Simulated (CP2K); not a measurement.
**GFN2-xTB run of HNC (hydrogen isocyanide)**

What is the vertical ionisation energy of HNC (hydrogen isocyanide) at GFN2-xTB? 

The results are computed with CP2K 2026.2.

**What is known from experiment.**

For gaseous hydrogen isocyanide in its ground vibrational state, the rotational constant B of HN¹³C is 43545.6000 ± 0.0047 MHz (one standard deviation), from a fit that combines the J = 1–0 frequency observed in the dark cloud LDN 1512 with laboratory data [1]. Hyperfine structure in the same astronomical transition gives ¹⁴N quadrupole couplings eQq of 272.5 ± 5.1 kHz for HN¹³C, with the other hyperfine parameters held fixed, and 288.2 ± 7.1 kHz for DNC [1]. An earlier laboratory value for HNC, quoted in the same paper, is 264.5 ± 4.6 kHz, which agrees with that for HN¹³C within the uncertainties [1]. Deuteration alters the zero-point averaging, which may explain part of the higher DNC value. The deuterium coupling in DNC is 265.9 ± 8.3 kHz [1].

A weak emission band near 3650 cm⁻¹, recovered by spectral reconstruction after photolysis of methyl cyanoformate at 193 nm, is tentatively assigned to the N–H stretch [2]. Anharmonicity places this fundamental roughly 170 cm⁻¹ below the harmonic wavenumber. The N–C stretch lies at 2027.6 cm⁻¹ in solid argon at 5 K, with a matrix-site variant at 2023.5 cm⁻¹ that weakens on annealing [4]. Circumstellar HNC around V4334 Sgr absorbs at 21.61 µm [3], a position that matches the bending fundamental, near 460 cm⁻¹.

Sources

[1] "Hyperfine structure in the J = 1-0 transitions of DCO+, DNC, and HN13C: astronomical observations and quantum-chemical calculations" (2009, arXiv:0909.0390)
[2] "Predissociation of methyl cyanoformate: The HCN and HNC channels" (2016, arXiv:1606.06230)
[3] "The infrared view of dust and molecules around V4334 Sgr (Sakurai's Object): a 20-year retrospective" (2020, arXiv:2002.00907)
[4] "Cyanides, Isocyanides, and Hydrides of Zn, Cd and Hg from Metal Atom and HCN Reactions: Matrix Infrared Spectra and Electronic Structure Calculations" (2021, doi:10.1002/cphc.202100011)

The runs below aren't set against these values.

## 1. The system as given

The species is HNC (3 atoms), meant as a singlet with charge 0. As SMILES, `[C-]#[NH+]`. The shape is that of a PBE0-D4/def2-TZVP optimisation.

Bond lengths: C1–N2 1.163 Å, N2–H3 0.997 Å. Angles: C1–N2–H3 180.0°.

## 2. The energy at GFN2-xTB

Contents of calc.inp:

```
&global
 project_name calc
 run_type ENERGY
 print_level MEDIUM
&end global

&force_eval
 method Quickstep
 &dft
  &qs
   method XTB
   eps_default 1.0E-10
   &xtb
    gfn_type TBLITE
    &tblite
     method GFN2
    &end tblite
    check_atomic_charges F
   &end xtb
  &end qs
  &poisson
   periodic NONE
   poisson_solver ANALYTIC
  &end poisson
  &scf
   scf_guess ATOMIC
   eps_scf 1.0E-06
   max_scf 150
   added_mos 2
   &diagonalization
    algorithm STANDARD
   &end diagonalization
   &mixing
    method DIRECT_P_MIXING
    alpha 0.4
   &end mixing
   &smear ON
    method FERMI_DIRAC
    electronic_temperature [K] 300
   &end smear
  &end scf
  &print
   &moments
    periodic F
    reference COM
    max_moment 1
   &end moments
   &mo ON
    energies T
    occupation_numbers T
    ndigits 6
    &each
     qs_scf 0
    &end each
    add_last NUMERIC
   &end mo
   &hirshfeld OFF
   &end hirshfeld
  &end print
 &end dft
 &subsys
  &cell
   abc 17.2 17.7 16.5
   periodic NONE
  &end cell
  &coord
   C     -0.623470     0.883520    -0.241540
   N      0.031410    -0.044070     0.012200
   H      0.592060    -0.839450     0.229340
  &end coord
  &topology
   &center_coordinates
   &end center_coordinates
  &end topology
 &end subsys
&end force_eval
```

Run with:

```bash
$ OMP_NUM_THREADS=1 cp2k.psmp calc.inp > calc.out
```

The program printed:

```text
CP2K| version string:                                       CP2K version 2026.2
[...]
 GLOBAL| Method name                                                        CP2K
[...]
 GLOBAL| Run type                                                         ENERGY
[...]
                             - Atoms:                                          3
[...]
                             - Spherical basis functions:                      9
[...]
 Number of electrons:                                                         10
[...]
  *** SCF run converged in    10 steps ***
[...]
  Fermi energy:                                                -0.25998270342446
[...]
 TB_DIPOLE| Moment [Debye]          0.82252626      -1.16615982       0.31861725
 TB_DIPOLE| Derivative [a.u.]       0.00000000       0.00000000       0.00000000
[...]
 ENERGY| Total FORCE_EVAL ( QS ) energy [hartree]             -5.472105551938314
[...]
```

It took 0.2 s on 1 thread of Arm Neoverse V2, shared host.

## 3. The doublet cation

Contents of mol.inp:

```
&GLOBAL
  PROJECT mol
  RUN_TYPE ENERGY
  PRINT_LEVEL MEDIUM
&END

&FORCE_EVAL
  METHOD QS
  &DFT
    CHARGE 1
    MULTIPLICITY 2
    UKS T
    ! Quickstep
    &QS
      METHOD XTB
      EPS_DEFAULT 1.0E-10
      &XTB
        GFN_TYPE TBLITE
        &TBLITE
          METHOD GFN2
        &END
        CHECK_ATOMIC_CHARGES F
      &END
    &END
    &POISSON
      PERIODIC NONE
      POISSON_SOLVER ANALYTIC
    &END
    ! SCF settings
    &SCF
      SCF_GUESS ATOMIC
      EPS_SCF 1.0E-06
      MAX_SCF 150
      ADDED_MOS 2
      &DIAGONALIZATION
        ALGORITHM STANDARD
      &END
      &MIXING
        METHOD DIRECT_P_MIXING
        ALPHA 0.4
      &END
      &SMEAR ON
        METHOD FERMI_DIRAC
        ELECTRONIC_TEMPERATURE [K] 300
        FIXED_MAGNETIC_MOMENT 1.0
      &END
    &END
    &PRINT
      &MOMENTS
        PERIODIC F
        REFERENCE COM
        MAX_MOMENT 1
      &END
      &MO ON
        ENERGIES T
        OCCUPATION_NUMBERS T
        NDIGITS 6
        &EACH
          QS_SCF 0
        &END
        ADD_LAST NUMERIC
      &END
      &HIRSHFELD OFF
      &END
    &END
  &END
  ! structure
  &SUBSYS
    ! box in angstrom
    &CELL
      ABC 17.2 17.7 16.5
      PERIODIC NONE
    &END
    &COORD
      C     -0.623470     0.883520    -0.241540
      N      0.031410    -0.044070     0.012200
      H      0.592060    -0.839450     0.229340
    &END
    &TOPOLOGY
      &CENTER_COORDINATES
      &END
    &END
  &END
&END
```

Run with:

```bash
$ OMP_NUM_THREADS=1 cp2k.psmp mol.inp > mol.out
```

The program printed:

```text
CP2K| version string:                                       CP2K version 2026.2
[...]
 GLOBAL| Method name                                                        CP2K
[...]
 GLOBAL| Run type                                                         ENERGY
[...]
                             - Atoms:                                          3
[...]
                             - Spherical basis functions:                      9
[...]
 Number of electrons:                                                          5
[...]
  *** SCF run converged in    17 steps ***
[...]
  Fermi energy:                                                -0.74387341665728
[...]
 TB_DIPOLE| Moment [Debye]          1.27937305      -1.81456426       0.49553377
 TB_DIPOLE| Derivative [a.u.]       0.00000000       0.00000000       0.00000000
[...]
 ENERGY| Total FORCE_EVAL ( QS ) energy [hartree]             -4.865008784350459
[...]
```

Wall time 0.22 s (1 thread of Arm Neoverse V2, shared host).

## 4. Summary of results

At GFN2-xTB:

| quantity | value |
| --- | --- |
| singlet HNC: total energy | -5.47211 Eh |
| singlet HNC: dipole moment (from atomic charges alone) | 1.46 D |
| singlet HNC: HOMO energy | -11.90 eV |
| singlet HNC: LUMO energy | -6.14 eV |
| singlet HNC: HOMO–LUMO gap | 5.76 eV |
| singlet HNC: dispersion energy | -1.32 kJ/mol |
| doublet cation: total energy | -4.86501 Eh |
| doublet cation: HOMO energy (highest over α and β) | -22.68 eV |
| doublet cation: LUMO energy (lowest over α and β) | -21.20 eV |
| doublet cation: dispersion energy | -0.86 kJ/mol |
| vertical ionisation energy (to the doublet cation) | 16.520 eV |

Removing an electron at fixed nuclei costs 16.52 eV (1594 kJ/mol). No empirical shift is applied, and without it xTB methods put this difference several eV too high. The dipole (singlet HNC) comes from point charges on the atoms alone, without atomic dipoles, so it is partial.
